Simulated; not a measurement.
## Li2O, first-principles data

Li$_{2}$O (anti-fluorite, space group No. 225), a = 4.494 Å, b = 4.494 Å, c = 4.494 Å, α = 90.00°, β = 90.00°, γ = 90.00°; the cell used has 3 atoms.

Space group Fm-3m (No. 225), anti-fluorite; conventional cell a = 4.4940 Å, b = 4.4940 Å, c = 4.4940 Å, α = 90.00°, β = 90.00°, γ = 90.00°.

Method: LDA (plane waves, PAW). Geometry: relaxed at this level of theory. Other levels are named where they apply.

### Cell and energy

| Quantity | Value |
|---|---|
| Volume per atom | 7.56 Å³ |
| Density | 2.19 g/cm³ |
| Formation energy from the elements (no fitted shifts) | -2.00 eV/atom |

### Electronic structure

| Property | Result |
|---|---|
| Band gap | 4.96 eV (indirect) |
| Valence-band maximum | at Γ |
| Conduction-band minimum | at X (3 equivalent valleys) |
| Smallest direct gap on the standard path | 5.88 eV |
| Electron effective mass | 0.42, 0.42, 0.78 mₑ (principal values) |
| Hole effective mass, band 1 of 3 at the edge | 1.6 along [100], 13 along [110], 3.9 along [111] (mₑ) |
| Hole effective mass, band 2 of 3 at the edge | 1.6 along [100], 1.6 along [110], 3.9 along [111] (mₑ) |
| Hole effective mass, band 3 of 3 at the edge | 0.97 along [100], 0.64 along [110], 0.57 along [111] (mₑ) |

### Mechanics

| Quantity | Value |
|---|---|
| Bulk modulus (Birch–Murnaghan fit) | 93.9 GPa |
| Pressure derivative B′ | 3.9 |
| Elastic constants (relaxed ions, GPa) | C11 = 230, C12 = 25.8, C44 = 67.4 |
| Mechanical stability | stable (all eigenvalues of C positive) |
| Hill bulk and shear moduli | 93.7 and 79.6 GPa |
| Young's modulus | 186 GPa |
| Poisson's ratio | 0.17 |
| Debye temperature from the elastic constants | 1010 K |

### Dielectric response

| Property | Value |
|---|---|
| Electronic dielectric constant ε∞ (DFPT) | 2.91 |
| Static dielectric constant ε0 (ions relaxed, cell fixed) | 6.91 |
| Born charges (a third of the trace) | O -1.77, Li +0.89 e |

### Phonons

| Property | Value |
|---|---|
| Highest zone-centre frequency (without LO–TO term) | 561 cm⁻¹ |
| Zone-centre stability | no imaginary mode at Γ |
| Dynamical stability on the path | stable (no imaginary branch) |
| Zero-point energy | 84.9 meV/atom |
| Vibrational entropy at 300 K | 11.5 J/(K·mol of atoms) |

Measured values beside these (the calculation is for a static lattice, so differences also hold thermal and zero-point effects unless the basis says static lattice):

```tsv
quantity	measured	LDA	basis and source
gap (eV)	8.00	4.96	temperature not stated; as given in arXiv:1807.05623
a (Å)	4.573	4.494	0 K or low temperature; a(T) extrapolated to 0 K; zero-point expansion not removed; as given in Alok Shukla, Michael Dolg, Peter Fulde et al., The Journal of Chemical Physics (1998), arXiv:cond-mat/9803380
B₀ (GPa)	89.0	93.9	0 K or low temperature; extrapolated to 0 K; zero-point effect not removed; as given in Alok Shukla, Michael Dolg, Peter Fulde et al., The Journal of Chemical Physics (1998), arXiv:cond-mat/9803380
ε∞	2.68	2.91	temperature not stated; as given in Priya Sony, Alok Shukla, Physical Review B (2008), arXiv:0801.3308
```

The cell was relaxed with LDA under the symmetry of its start. The references are the lowest solids computed at this level, not always the standard phases (solids in place of the gases).

Potentials: the later of the program's two PAW sets.
